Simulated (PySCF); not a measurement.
## Working out the ionisation energy of P

P [Ne] 3s2 3p3 (4S) → P⁺ [Ne] 3s2 3p2 (3P). Computed with PySCF 2.14 in dyall-acv3z, with no relativity, point nucleus. Frozen: [Ne]; the 26 highest virtual orbitals dropped. Energies in hartree (1 hartree = 27.21139 eV):

```
            part    P (lower)   P⁺ (upper)
             UHF  -340.718958  -340.354946
CCSD correlation    -0.103275    -0.084161
             (T)    -0.004222    -0.002470
```

Problem. What does Hartree-Fock give?

Solution. (-340.354946) − (-340.718958) = 0.364012 hartree = 9.905 eV.

Problem. What do CCSD and CCSD(T) give?

Solution. The CCSD correlation energies differ by 0.019114 hartree = 0.520 eV and the triples by 0.001752 hartree = 0.048 eV, so CCSD gives 10.425 eV and CCSD(T) 10.473 eV.

Measured between the centres of the two terms (NIST): 10.526 eV, so CCSD(T) (valence) is off by -0.053 eV.

What remains against the reference includes basis incompleteness, the frozen core and higher excitations.
